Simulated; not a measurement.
In DFT-PBE with PAW potentials, MgS in the rock salt structure (Fm-3m) relaxes to a = 5.230 Å. Mg has 6 nearest neighbours from 2.61 Å (octahedral); S has 6 nearest neighbours from 2.61 Å (octahedral). Its formation energy from the elements is -1.44 eV/atom, with no fitted shifts.

The Kohn–Sham gap is 2.76 eV (indirect). The valence maximum lies at Γ and the conduction minimum at X (3 equivalent valleys). Electrons at the band edge weigh 0.29, 0.29, 0.52 mₑ (principal values).

The bulk modulus is 73.9 GPa.

Measured, for comparison: a (Å) 5.188 [static lattice; 0 K; as given in Tamar Goldzak, Xiao Wang, Hong-Zhou Ye et al., The Journal of Chemical Physics (2022), arXiv:2208.04865] against 5.230; B₀ (GPa) 81.0 [static lattice; 0 K; as given in Tamar Goldzak, Xiao Wang, Hong-Zhou Ye et al., The Journal of Chemical Physics (2022), arXiv:2208.04865] against 73.9; ΔH_f (eV/atom) -1.79 [room temperature; 298 K; as given in Yubo Zhang, Daniil A. Kitchaev, Julia Yang et al., npj Computational Materials (2018), doi:10.1038/s41524-018-0065-z] against -1.44. The calculation is for a static lattice.

The cell was relaxed with PBE under the symmetry of its start. The references are the lowest solids computed at this level, not always the standard phases.

Potentials: the later of the program's two PAW sets.
